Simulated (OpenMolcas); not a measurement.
# O2 (SMILES O=O) at UHF/6-31G(d) (Cartesian functions)

Wanted: an optimisation with harmonic vibrations of O2. 

The results are computed with OpenMolcas 26.06.

2 further runs of the same task are left out: 2 set aside as unsound or not needed.

**What was measured.**

From Huber and Herzberg, Constants of Diatomic Molecules, for the gas: harmonic wavenumber 1580.19 cm⁻¹.

How close the calculation comes is told below.

### Step 1. Starting point

O2 has 2 atoms, charge 0, and is taken as a triplet. SMILES: `O=O`. The coordinates come from a PBE0-D4/def2-TZVP relaxation. The run starts from this shape.

Bond lengths: O1–O2 1.193 Å.

### Step 2. An optimisation with harmonic vibrations at UHF/6-31G(d) (Cartesian functions)

Contents of geom.xyz:

```xyz
2

O      0.509550    -0.164850     0.262450
O     -0.509550     0.164850    -0.262450
```

Contents of run.input:

```
>>> EXPORT MOLCAS_PRINT=2
&GATEWAY
BasLib=$CurrDir
Coord=geom.xyz
Basis=6-31Gs
Group=NoSym
>>> EXPORT MOLCAS_MAXITER=50
>>> Do While
&SEWARD
&SCF
UHF
Spin=3
PrOrbitals=0
&SLAPAF
>>> EndDo
>>> COPY $Project.Opt.xyz $CurrDir/final.xyz
>>> COPY $Project.slapaf.h5 $CurrDir/final.slapaf.h5
&MCKINLEY
```

The basis set 6-31G* is read from a file made from the Basis Set Exchange's data (not shown).

Launch:

```
export MOLCAS_MEM=1860
pymolcas run.input > run.log
```

Standard output:

```text
--- Start Module: gateway ---

                                              &GATEWAY

                       available to each process: 1.9 GB of memory, 1 thread

 Basis Set     1 Label: O.6-31GS
 Basis set is read from library:.
 basistype.tbl is not found

++    Symmetry information:
      ---------------------

                    Character Table for C1

                             E
                    a        1  x, y, xy, Rz, z, xz, Ry, yz, Rx, I
--

++    Basis set information:
      ----------------------

      Basis set label: O.6-31GS.........

      Electronic valence basis set:
      ------------------
      Associated Effective Charge   8.000000 au
      Associated Actual Charge      8.000000 au
      Nuclear Model: Point charge

      Shell  nPrim  nBasis  Cartesian Spherical Contaminant
         s      10       3        X
         p       4       2        X
         d       1       1        X
--

++    Molecular structure info:
      -------------------------

                    ************************************************
                    **** Cartesian Coordinates / bohr, angstrom ****
                    ************************************************

     Center  Label                x              y              z                     x              y              z
        1      O1               0.962910      -0.311521       0.495959              0.509550      -0.164850       0.262450
        2      O2              -0.962910       0.311521      -0.495959             -0.509550       0.164850      -0.262450
--

            Nuclear Potential Energy             28.39299305 au

--- Stop Module: gateway /rc=_RC_ALL_IS_WELL_ ---

>>> EXPORT MOLCAS_MAXITER = 50

--- Start Module: seward ---

                                              &SEWARD

                       available to each process: 1.9 GB of memory, 1 thread

               SEWARD will generate:
                  Multipole Moment integrals up to order  2
                  Kinetic Energy integrals
                  Nuclear Attraction integrals (point charge)
                  One-Electron Hamiltonian integrals
                  Velocity integrals
                  Orbital angular momentum around (  0.0000   0.0000   0.0000 )
                  Velocity quadrupole around (  0.0000   0.0000   0.0000 )
                  Two-Electron Repulsion integrals

                   Integrals are discarded if absolute value <: 1.00E-14
                   Integral cutoff threshold is set to       <: 1.00E-16

            Nuclear Potential Energy             28.39299305 au

      Basis set specifications :
      Symmetry species         a
      Basis functions           30

--- Stop Module: seward /rc=_RC_ALL_IS_WELL_ ---
--- Module seward spent 1 second ---

--- Start Module: scf ---

                                                &SCF

                       available to each process: 1.9 GB of memory, 1 thread

++    Input section:
      --------------

      Header of the integral files:

      Cartesian coordinates in angstrom:
      -----------------------------------------------------
      No.  Label        X            Y            Z
      -----------------------------------------------------
       1   O1         0.50955000  -0.16485000   0.26245000
       2   O2        -0.50955000   0.16485000  -0.26245000
      -----------------------------------------------------
      Nuclear repulsion energy =   28.39299305
--

++    Orbital specifications:
      -----------------------

      Symmetry species               1
                                     a
      Frozen orbitals                0
      Start temperature = 0.500
      End temperature   = 0.010
      Temperature Factor= 0.460
      Deleted orbitals               0
      Total number of orbitals      30
      Number of basis functions     30
--

      Molecular charge                           0.000

++    Optimization specifications:
      ----------------------------

      SCF Algorithm: Conventional USCF
      D(i)-D(i-1) density differences are used
      Number of density matrices in core                 5
      Maximum number of NDDO SCF iterations            400
      Maximum number of HF SCF iterations              400
      Threshold for SCF energy change             1.00E-09
      Threshold for density matrix                1.00E-04
      Threshold for Fock matrix                   1.50E-04
      Threshold for linear dependence             1.00E-09
      Threshold at which DIIS is turned on        1.50E-01
      Maximum depth in the DIIS procedure                5
      Maximum depth in the BFGS Hessian update          30
      Threshold at which QNR/C2DIIS is turned on  7.50E-02
      Threshold for Norm(delta) (QNR/C2DIIS)      1.00E-03
      All orbitals punched on: UHFORB
--

      Input vectors read from INPORB
      Orbital file label: *Guess orbitals

++ Convergence information
                               UHF SCF        iterations: Energy and convergence statistics

[... 20 lines left out ...]
       Convergence after  12 Iterations
[... 3 lines left out ...]
 *                                             SCF/KS-DFT Program, Final results                                             *
 *                                                       Final Results                                                       *
[... 37 lines left out ...]
      Title: Natural orbitals
[... 30 lines left out ...]
      Dipole Moment (debye):
[... 73 lines left out ...]
 Convergence test a la Schlegel.
 Convergence criterion on gradient/para.<=: 3.0E-04
 Convergence criterion on step/parameter<=: 3.0E-04
 Convergence criterion on energy change <=: 0.0E+00
[... 17 lines left out ...]
  force constant weighted redundant internal coordinates.
[... 16 lines left out ...]
Iter      Energy       Change     Norm      Max    Element    Max     Element     Final Energy Update Update   Index
[... 4 lines left out ...]
       +  Value      Threshold Converged? +  Value      Threshold Converged? +
[... 6 lines left out ...]
 Convergence not reached yet!
[... 62 lines left out ...]
Iter      Energy       Change     Norm      Max    Element    Max     Element     Final Energy Update Update   Index
[... 5 lines left out ...]
       +  Value      Threshold Converged? +  Value      Threshold Converged? +
[... 6 lines left out ...]
 Convergence not reached yet!
[... 47 lines left out ...]
Iter      Energy       Change     Norm      Max    Element    Max     Element     Final Energy Update Update   Index
[... 6 lines left out ...]
       +  Value      Threshold Converged? +  Value      Threshold Converged? +
[... 6 lines left out ...]
 Geometry is converged in   3 iterations to a Minimum Structure
[... 7 lines left out ...]
  Geometrical information of the final structure
[... 2 lines left out ...]
  NOTE: on convergence the final predicted structure will be printed here.
[... 3 lines left out ...]
 * Nuclear coordinates of the final structure / bohr     *
[... 6 lines left out ...]
 * Nuclear coordinates of the final structure / angstrom *
[... 62 lines left out ...]
      Nuclear repulsion energy =   29.00303034
[... 41 lines left out ...]
++ Convergence information
                               UHF SCF        iterations: Energy and convergence statistics
[... 6 lines left out ...]
       Convergence after   2 Iterations
[... 3 lines left out ...]
 *                                             SCF/KS-DFT Program, Final results                                             *
 *                                                       Final Results                                                       *
[... 37 lines left out ...]
      Title: Natural orbitals
[... 30 lines left out ...]
      Dipole Moment (debye):
[... 16 lines left out ...]
>>> COPY run.Opt.xyz final.xyz
[... 1 line left out ...]
>>> COPY run.slapaf.h5 final.slapaf.h5
[... 19 lines left out ...]
 Convergence test a la Schlegel.
 Convergence criterion on gradient/para.<=: 3.0E-04
 Convergence criterion on step/parameter<=: 3.0E-04
 Convergence criterion on energy change <=: 0.0E+00
[... 19 lines left out ...]
  force constant weighted redundant internal coordinates.
[... 114 lines left out ...]
 Thermal contributions to INTERNAL ENERGY:
[... 27 lines left out ...]
 Thermal contributions to INTERNAL ENERGY:
[... 27 lines left out ...]
 Thermal contributions to INTERNAL ENERGY:
 Electronic           0.000 kcal/mol      0.000000 au.
 Translational        0.814 kcal/mol      0.001298 au.
 Rotational           0.814 kcal/mol      0.001298 au.
 Vibrational          2.857 kcal/mol      0.004554 au.
 TOTAL                4.486 kcal/mol      0.007149 au.

 Thermal contributions to
 ENTHALPY             5.029 kcal/mol      0.008014 au.
 GIBBS FREE ENERGY      NaN kcal/mol           NaN au.

 Sum of energy and thermal contributions
 INTERNAL ENERGY                       -149.610698 au.
 ENTHALPY                              -149.609833 au.
 GIBBS FREE ENERGY                             NaN au.
 -----------------------------------------------------

 *****************************************************
 Temperature =   298.15 kelvin, Pressure =   1.00 atm
 -----------------------------------------------------
 Molecular Partition Function and Molar Entropy:
                        q/V (M**-3)    S(kcal/mol*K)
 Electronic            3.000000E+00        0.002
 Translational         5.535672E+27       36.321
 Rotational                     NaN          NaN
 Vibrational           8.046666E-03        0.001
 TOTAL                          NaN          NaN

 Thermal contributions to INTERNAL ENERGY:
 Electronic           0.000 kcal/mol      0.000000 au.
 Translational        0.889 kcal/mol      0.001416 au.
 Rotational           0.889 kcal/mol      0.001416 au.
 Vibrational          2.858 kcal/mol      0.004554 au.
 TOTAL                4.635 kcal/mol      0.007387 au.

 Thermal contributions to
 ENTHALPY             5.228 kcal/mol      0.008331 au.
 GIBBS FREE ENERGY      NaN kcal/mol           NaN au.

 Sum of energy and thermal contributions
 INTERNAL ENERGY                       -149.610461 au.
 ENTHALPY                              -149.609516 au.
 GIBBS FREE ENERGY                             NaN au.
 -----------------------------------------------------

 *****************************************************
 Temperature =   323.15 kelvin, Pressure =   1.00 atm
 -----------------------------------------------------
 Molecular Partition Function and Molar Entropy:
                        q/V (M**-3)    S(kcal/mol*K)
 Electronic            3.000000E+00        0.002
 Translational         6.246323E+27       36.721
 Rotational                     NaN          NaN
 Vibrational           1.168633E-02        0.003
 TOTAL                          NaN          NaN

 Thermal contributions to INTERNAL ENERGY:
 Electronic           0.000 kcal/mol      0.000000 au.
 Translational        0.963 kcal/mol      0.001535 au.
 Rotational           0.963 kcal/mol      0.001535 au.
 Vibrational          2.858 kcal/mol      0.004555 au.
 TOTAL                4.785 kcal/mol      0.007625 au.

 Thermal contributions to
 ENTHALPY             5.427 kcal/mol      0.008648 au.
 GIBBS FREE ENERGY      NaN kcal/mol           NaN au.

 Sum of energy and thermal contributions
 INTERNAL ENERGY                       -149.610222 au.
 ENTHALPY                              -149.609199 au.
 GIBBS FREE ENERGY                             NaN au.
 -----------------------------------------------------

 *****************************************************
 Temperature =   373.15 kelvin, Pressure =   1.00 atm
 -----------------------------------------------------
 Molecular Partition Function and Molar Entropy:
                        q/V (M**-3)    S(kcal/mol*K)
 Electronic            3.000000E+00        0.002
 Translational         7.750743E+27       37.435
 Rotational                     NaN          NaN
 Vibrational           2.121986E-02        0.008
 TOTAL                          NaN          NaN

 Thermal contributions to INTERNAL ENERGY:
 Electronic           0.000 kcal/mol      0.000000 au.
 Translational        1.112 kcal/mol      0.001773 au.
 Rotational           1.112 kcal/mol      0.001773 au.
 Vibrational          2.860 kcal/mol      0.004557 au.
 TOTAL                5.084 kcal/mol      0.008103 au.

 Thermal contributions to
 ENTHALPY             5.826 kcal/mol      0.009284 au.
 GIBBS FREE ENERGY      NaN kcal/mol           NaN au.

 Sum of energy and thermal contributions
 INTERNAL ENERGY                       -149.609744 au.
 ENTHALPY                              -149.608563 au.
 GIBBS FREE ENERGY                             NaN au.
 -----------------------------------------------------

 *****************************************************
 Temperature =   473.15 kelvin, Pressure =   1.00 atm
 -----------------------------------------------------
 Molecular Partition Function and Molar Entropy:
                        q/V (M**-3)    S(kcal/mol*K)
 Electronic            3.000000E+00        0.002
 Translational         1.106666E+28       38.615
 Rotational                     NaN          NaN
 Vibrational           4.799849E-02        0.032
 TOTAL                          NaN          NaN

 Thermal contributions to INTERNAL ENERGY:
 Electronic           0.000 kcal/mol      0.000000 au.
 Translational        1.410 kcal/mol      0.002248 au.
 Rotational           1.410 kcal/mol      0.002248 au.
 Vibrational          2.870 kcal/mol      0.004574 au.
 TOTAL                5.691 kcal/mol      0.009069 au.

 Thermal contributions to
 ENTHALPY             6.631 kcal/mol      0.010568 au.
 GIBBS FREE ENERGY      NaN kcal/mol           NaN au.

 Sum of energy and thermal contributions
 INTERNAL ENERGY                       -149.608778 au.
 ENTHALPY                              -149.607279 au.
 GIBBS FREE ENERGY                             NaN au.
 -----------------------------------------------------
--

++    Isotopic shifts:
      ----------------

 ****************************************
 * Isotope shifted frequencies in cm-1  *
 ****************************************

  Single substitutions:
  -----------------------

 Masses:
 =======
  18  16

 Frequencies:
 ============
                         1         2         3         4         5         6

            Freq.      i0.00     i0.00      0.00      0.00      0.00   1942.27

 Masses:
 =======
  17  16

 Frequencies:
 ============
                         1         2         3         4         5         6

            Freq.      i0.00      0.00      0.00      0.00      0.00   1968.97

  Full substitutions:
  -----------------------

 Masses:
 =======
  18  18

 Frequencies:
 ============
                         1         2         3         4         5         6

            Freq.      i0.00     i0.00     i0.00     i0.00      0.00   1884.14

 Masses:
 =======
  17  17

 Frequencies:
 ============
                         1         2         3         4         5         6

            Freq.       0.00      0.00      0.00      0.00      0.00   1938.77

--

++ Principal components of the normal modes
   ----------------------------------------

   (Only contributions larger than 0.50 times the maximum are printed)

      Mode      1
        Frequency:         1998.71 cm-1
      ---------------------------------
        Bond O2 O1              -1.0000
      ---------------------------------
--

--- Stop Module: slapaf /rc=_RC_ALL_IS_WELL_ ---

>>> END DO

>>> EXPORT MOLCAS_TRAP = UNKNOWN_VARIABLE

>>> EXPORT MOLCAS_MAXITER = 50

.##################.
.# Happy landing! #.
.##################.

    Timing: Wall=16.19 User=11.79 System=3.95
```

It took 17 s on 1 thread of AMD EPYC 7R43 (Zen 3), shared host; peak memory 0.38 GiB.

### Step 3. Summary of results

At UHF/6-31G* (Cartesian functions):

| quantity | value |
| --- | --- |
| total energy | -149.61791 Eh |
| dipole moment | 0.00 D |
| HOMO energy (highest over α and β) | -14.50 eV |
| LUMO energy (lowest over α and β) | 3.66 eV |
| ⟨S²⟩ | 2.032 |
| harmonic wavenumber | 1999 cm⁻¹ |
| zero-point energy | 12.0 kJ/mol |

At the final geometry: Bond lengths: O1–O2 1.168 Å. The one mode is real, so the shape is a minimum at this level. Experiment gives 1580 cm⁻¹ for the harmonic wavenumber (Huber and Herzberg, Constants of Diatomic Molecules), so the computed value is 419 cm⁻¹ (26 %) too high.
